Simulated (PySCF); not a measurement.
**RPA@PBE/STO-6G run of H3PS (SMILES [PH3]=S)**

What is the energy change on altering one bond length of H3PS at RPA@PBE/STO-6G? Input form: a Python script.

The calculation is run with PySCF 2.14.0.

### Step 1. The molecule

H3PS has 5 atoms, charge 0, and is taken as a singlet. SMILES: `[PH3]=S`. Geometry: a GFN2-xTB relaxation, a rough one for these elements and not checked as a minimum.

Bond lengths: P1–S2 1.914 Å, P1–H3 1.394 Å, P1–H4 1.394 Å, P1–H5 1.394 Å. Angles: S2–P1–H3 118.2°, S2–P1–H4 118.2°, S2–P1–H5 118.2°, H3–P1–H4 99.6°, H3–P1–H5 99.4°, H4–P1–H5 99.4°.

### Step 2. A single-point energy at RPA@PBE/STO-6G

input.py reads:

```python
from pyscf import gto, dft
from pyscf.gw.rpa import RPA

mol = gto.M(
    atom='''
P    0.007920  -0.006600   0.007660
S    1.261690  -0.941140   1.111260
H   -1.166840   0.461930   0.594540
H   -0.532470  -0.676580  -1.089190
H    0.429710   1.162380  -0.624270
''',
    charge=0,
    spin=0,
    verbose=4,
    max_memory=1860,
    basis='sto-6g',
)

mf = dft.RKS(mol)
mf.xc = 'pbe'
mf.grids.level = 5
mf.conv_tol = 1e-10
mf.kernel()
if not mf.converged:
    mf = mf.newton().run(mf.mo_coeff, mf.mo_occ)

rpa = RPA(mf, frozen=10)
rpa.kernel()
e_exx = mf.to_hf().energy_tot(mf.make_rdm1())
e_final = e_exx + rpa.e_corr
print('E = %.10f Eh' % e_final)
```

On the command line:

```bash
$ OMP_NUM_THREADS=1 python input.py
```

Output:

```text
PySCF version 2.14.0

[INPUT] num. atoms = 5
[INPUT] num. electrons = 34
[INPUT] charge = 0
[INPUT] spin (= nelec alpha-beta = 2S) = 0
[INPUT] symmetry False subgroup None
[INPUT] Mole.unit = angstrom
[INPUT] Symbol           X                Y                Z      unit          X                Y                Z       unit  Magmom
[INPUT]  1 P      0.007920000000  -0.006600000000   0.007660000000 AA    0.014966630907  -0.012472192422   0.014475302114 Bohr   0.0
[INPUT]  2 S      1.261690000000  -0.941140000000   1.111260000000 AA    2.384248554102  -1.778496844873   2.099977053184 Bohr   0.0
[INPUT]  3 H     -1.166840000000   0.461930000000   0.594540000000 AA   -2.205008031187   0.872921188720   1.123517770099 Bohr   0.0
[INPUT]  4 H     -0.532470000000  -0.676580000000  -1.089190000000 AA   -1.006222469547  -1.278550901358  -2.058270797615 Bohr   0.0
[INPUT]  5 H      0.429710000000   1.162380000000  -0.624270000000 AA    0.812034212987   2.196579852672  -1.179699327782 Bohr   0.0

nuclear repulsion = 93.0892713525014
number of shells = 13
number of NR pGTOs = 126
number of NR cGTOs = 21
basis = sto-6g
ecp = {}

******** <class 'pyscf.dft.rks.RKS'> ********
method = RKS
initial guess = minao
damping factor = 0
level_shift factor = 0
DIIS = <class 'pyscf.scf.diis.CDIIS'>
diis_start_cycle = 1
diis_space = 8
diis_damp = 0
SCF conv_tol = 1e-10
SCF conv_tol_grad = None
SCF max_cycles = 50
direct_scf = True
direct_scf_tol = 1e-13
XC library pyscf.dft.libxc version 7.0.0
    S. Lehtola, C. Steigemann, M. J.T. Oliveira, and M. A.L. Marques.,  SoftwareX 7, 1–5 (2018)
XC functionals = pbe
    J. P. Perdew, K. Burke, and M. Ernzerhof.,  Phys. Rev. Lett. 77, 3865 (1996)
    J. P. Perdew, K. Burke, and M. Ernzerhof.,  Phys. Rev. Lett. 78, 1396 (1997)
    J. P. Perdew, K. Burke, and M. Ernzerhof.,  Phys. Rev. Lett. 77, 3865 (1996)
    J. P. Perdew, K. Burke, and M. Ernzerhof.,  Phys. Rev. Lett. 78, 1396 (1997)
radial grids:
    Treutler-Ahlrichs [JCP 102, 346 (1995); DOI:10.1063/1.469408] (M4) radial grids

becke partition: Becke, JCP 88, 2547 (1988); DOI:10.1063/1.454033
pruning grids: <function nwchem_prune>
grids dens level: 5
symmetrized grids: False
atomic radii adjust function: <function treutler_atomic_radii_adjust>
small_rho_cutoff = 0
Set gradient conv threshold to 1e-05
Initial guess from minao.
tot grids = 157256
init E= -738.311159670204
  HOMO = -0.241509383166111  LUMO = 0.078281917921858  gap/eV = 8.70196
cycle= 1 E= -738.156869508958  delta_E= 0.154  |g|= 0.471  |ddm|= 2.64
  HOMO = 0.0301918757605039  LUMO = 0.147114389796921  gap/eV = 3.18162
cycle= 2 E= -736.355233333244  delta_E=  1.8  |g|= 2.17  |ddm|=  5.5
  HOMO = -0.0229361019647206  LUMO = 0.189272012392233  gap/eV = 5.77448
cycle= 3 E= -738.273409425613  delta_E= -1.92  |g|= 0.145  |ddm|= 4.33
  HOMO = -0.015467716593369  LUMO = 0.197550406726307  gap/eV = 5.79652
cycle= 4 E= -738.280196714219  delta_E= -0.00679  |g|= 0.0565  |ddm|= 0.283
  HOMO = -0.0251682302370777  LUMO = 0.192627032176433  gap/eV = 5.92651
cycle= 5 E= -738.281918636431  delta_E= -0.00172  |g|= 0.0085  |ddm|= 0.137
  HOMO = -0.0261211081541765  LUMO = 0.192459545525049  gap/eV = 5.94788
cycle= 6 E= -738.281949985945  delta_E= -3.13e-05  |g|= 0.00276  |ddm|= 0.0149
  HOMO = -0.0264383325024629  LUMO = 0.192441126232262  gap/eV = 5.95601
cycle= 7 E= -738.281953849794  delta_E= -3.86e-06  |g|= 4.42e-05  |ddm|= 0.00728
  HOMO = -0.0264411992900183  LUMO = 0.192442453032796  gap/eV = 5.95613
cycle= 8 E= -738.281953850644  delta_E= -8.5e-10  |g|= 4.13e-06  |ddm|= 0.000103
  HOMO = -0.0264412741820508  LUMO = 0.19244247517028  gap/eV = 5.95613
cycle= 9 E= -738.281953850654  delta_E= -9.44e-12  |g|= 2.92e-07  |ddm|= 1.39e-05
  HOMO = -0.0264413188951553  LUMO = 0.192442489385001  gap/eV = 5.95613
Extra cycle  E= -738.281953850653  delta_E= 2.27e-13  |g|= 3.72e-07  |ddm|= 1.78e-06
converged SCF energy = -738.281953850653
ETB for H: l = 0, exps = 0.200224856 * 2^n , n = 0..8
ETB for P: l = 0, exps = 0.2549622924 * 2^n , n = 0..15
ETB for P: l = 1, exps = 0.2549622924 * 2^n , n = 0..13
ETB for P: l = 2, exps = 0.2549622924 * 2^n , n = 0..11
ETB for S: l = 0, exps = 0.2968085966 * 2^n , n = 0..15
ETB for S: l = 1, exps = 0.2968085966 * 2^n , n = 0..13
ETB for S: l = 2, exps = 0.2968085966 * 2^n , n = 0..11

WARN: Even tempered Gaussians are generated as DF auxbasis for  H P S

******** <class 'pyscf.gw.rpa.RPA'> ********
method = RPA
nocc = 7  nmo = 11
frozen orbitals = 10
mem_avail = 1725.85  mem_blk = 0.00  auxlen = 263

******** <class 'pyscf.df.df.DF'> ********
auxbasis = auxmol.basis = {'H': [[0, [np.float64(51.257563136), 1]], [0, [np.float64(25.628781568), 1]], [0, [np.float64(12.814390784), 1]], [0, [np.float64(6.407195392), 1]], [0, [np.float64(3.203597696), 1]], [0, [np.float64(1.601798848), 1]], [0, [np.float64(0.800899424), 1]], [0, [np.float64(0.400449712), 1]], [0, [np.float64(0.200224856), 1]]], 'P': [[0, [np.float64(8354.6043973632), 1]], [0, [np.float64(4177.3021986816), 1]], [0, [np.float64(2088.6510993408), 1]], [0, [np.float64(1044.3255496704), 1]], [0, [np.float64(522.1627748352), 1]], [0, [np.float64(261.0813874176), 1]], [0, [np.float64(130.5406937088), 1]], [0, [np.float64(65.2703468544), 1]], [0, [np.float64(32.6351734272), 1]], [0, [np.float64(16.3175867136), 1]], [0, [np.float64(8.1587933568), 1]], [0, [np.float64(4.0793966784), 1]], [0, [np.float64(2.0396983392), 1]], [0, [np.float64(1.0198491696), 1]], [0, [np.float64(0.5099245848), 1]], [0, [np.float64(0.2549622924), 1]], [1, [np.float64(2088.6510993408), 1]], [1, [np.float64(1044.3255496704), 1]], [1, [np.float64(522.1627748352), 1]], [1, [np.float64(261.0813874176), 1]], [1, [np.float64(130.5406937088), 1]], [1, [np.float64(65.2703468544), 1]], [1, [np.float64(32.6351734272), 1]], [1, [np.float64(16.3175867136), 1]], [1, [np.float64(8.1587933568), 1]], [1, [np.float64(4.0793966784), 1]], [1, [np.float64(2.0396983392), 1]], [1, [np.float64(1.0198491696), 1]], [1, [np.float64(0.5099245848), 1]], [1, [np.float64(0.2549622924), 1]], [2, [np.float64(522.1627748352), 1]], [2, [np.float64(261.0813874176), 1]], [2, [np.float64(130.5406937088), 1]], [2, [np.float64(65.2703468544), 1]], [2, [np.float64(32.6351734272), 1]], [2, [np.float64(16.3175867136), 1]], [2, [np.float64(8.1587933568), 1]], [2, [np.float64(4.0793966784), 1]], [2, [np.float64(2.0396983392), 1]], [2, [np.float64(1.0198491696), 1]], [2, [np.float64(0.5099245848), 1]], [2, [np.float64(0.2549622924), 1]]], 'S': [[0, [np.float64(9725.8240933888), 1]], [0, [np.float64(4862.9120466944), 1]], [0, [np.float64(2431.4560233472), 1]], [0, [np.float64(1215.7280116736), 1]], [0, [np.float64(607.8640058368), 1]], [0, [np.float64(303.9320029184), 1]], [0, [np.float64(151.9660014592), 1]], [0, [np.float64(75.9830007296), 1]], [0, [np.float64(37.9915003648), 1]], [0, [np.float64(18.9957501824), 1]], [0, [np.float64(9.4978750912), 1]], [0, [np.float64(4.7489375456), 1]], [0, [np.float64(2.3744687728), 1]], [0, [np.float64(1.1872343864), 1]], [0, [np.float64(0.5936171932), 1]], [0, [np.float64(0.2968085966), 1]], [1, [np.float64(2431.4560233472), 1]], [1, [np.float64(1215.7280116736), 1]], [1, [np.float64(607.8640058368), 1]], [1, [np.float64(303.9320029184), 1]], [1, [np.float64(151.9660014592), 1]], [1, [np.float64(75.9830007296), 1]], [1, [np.float64(37.9915003648), 1]], [1, [np.float64(18.9957501824), 1]], [1, [np.float64(9.4978750912), 1]], [1, [np.float64(4.7489375456), 1]], [1, [np.float64(2.3744687728), 1]], [1, [np.float64(1.1872343864), 1]], [1, [np.float64(0.5936171932), 1]], [1, [np.float64(0.2968085966), 1]], [2, [np.float64(607.8640058368), 1]], [2, [np.float64(303.9320029184), 1]], [2, [np.float64(151.9660014592), 1]], [2, [np.float64(75.9830007296), 1]], [2, [np.float64(37.9915003648), 1]], [2, [np.float64(18.9957501824), 1]], [2, [np.float64(9.4978750912), 1]], [2, [np.float64(4.7489375456), 1]], [2, [np.float64(2.3744687728), 1]], [2, [np.float64(1.1872343864), 1]], [2, [np.float64(0.5936171932), 1]], [2, [np.float64(0.2968085966), 1]]]}
Lowest orbital energy difference:  2.1888e-01
E(RPA) = -737.484310933803  E_corr = -0.15429287301881  E_hf = -737.330018060785
E = -737.4874146897 Eh
```

Run time: 3.3 s. Hardware: 1 thread of Arm Neoverse V2, shared host; peak memory 0.2 GiB.

### Step 3. The distorted shape

calc.py reads:

```python
from pyscf import gto, dft
from pyscf.gw.rpa import RPA

mol = gto.M(
    atom='''
P     -0.941509    -2.663318     1.447475
S      1.427773    -4.429342     3.532977
H     -3.161483    -1.777924     2.556518
H     -1.962698    -3.929396    -0.625271
H      0.812034     2.196580    -1.179699
''',
    basis='sto-6g',
    spin=0,
    unit='bohr',
    max_memory=1860,
    verbose=3,
)

myscf = dft.RKS(mol)
myscf.xc = 'pbe'
myscf.grids.level = 5
myscf.conv_tol = 1e-10
myscf.kernel()
if not myscf.converged:
    myscf = myscf.newton().run(myscf.mo_coeff, myscf.mo_occ)

rpa = RPA(myscf, frozen=10)
rpa.kernel()
e_exx = myscf.to_hf().energy_tot(myscf.make_rdm1())
e_final = e_exx + rpa.e_corr
print(f'total energy: {e_final:.8f} hartree')
```

On the command line:

```bash
$ OMP_NUM_THREADS=1 python calc.py
```

Output:

```text
SCF not converged.
SCF energy = -737.916279106562
converged SCF energy = -738.138073979655

WARN: Even tempered Gaussians are generated as DF auxbasis for  H S P

E(RPA) = -737.372004709212  E_corr = -0.293326274665554  E_hf = -737.078678434547
total energy: -737.37412533 hartree
```

It took 17 s on 1 thread of Arm Neoverse V2, shared host; peak memory 0.24 GiB.

### Step 4. Results

At RPA@PBE/STO-6G, 10 core orbitals frozen:

| quantity | value |
| --- | --- |
| first shape: total energy | -737.48741 Eh |
| first shape: dipole moment (PBE Kohn–Sham density) | 3.27 D |
| first shape: HOMO energy (PBE Kohn–Sham orbitals) | -0.72 eV |
| first shape: LUMO energy (PBE Kohn–Sham orbitals) | 5.24 eV |
| first shape: HOMO–LUMO gap (PBE Kohn–Sham orbitals) | 5.96 eV |
| first shape: RPA correlation energy (valence) | -154.3 mEh |
| distorted shape: total energy | -737.37413 Eh |
| distorted shape: dipole moment (PBE Kohn–Sham density) | 2.30 D |
| distorted shape: HOMO energy (PBE Kohn–Sham orbitals) | -1.78 eV |
| distorted shape: LUMO energy (PBE Kohn–Sham orbitals) | -1.03 eV |
| distorted shape: HOMO–LUMO gap (PBE Kohn–Sham orbitals) | 0.75 eV |
| distorted shape: RPA correlation energy (valence) | -293.3 mEh |
| energy change with the P1–H5 bond stretched from 1.394 to 3.067 Å | 3.083 eV |

What this shows: One bond (distorted shape) is far stretched, which a spin-restricted single reference describes badly; a broken-symmetry solution may lie lower. With the P1–H5 bond stretched from 1.394 to 3.067 Å the energy rises by 3.08 eV (297 kJ/mol). The first shape isn't relaxed at this level, so the change isn't measured from a minimum. A restricted reference can't describe the breaking bond well at this length. Mulliken charges (first shape) of the mean-field density run from -0.28 on S2 to +0.44 on P1; they depend strongly on the basis.
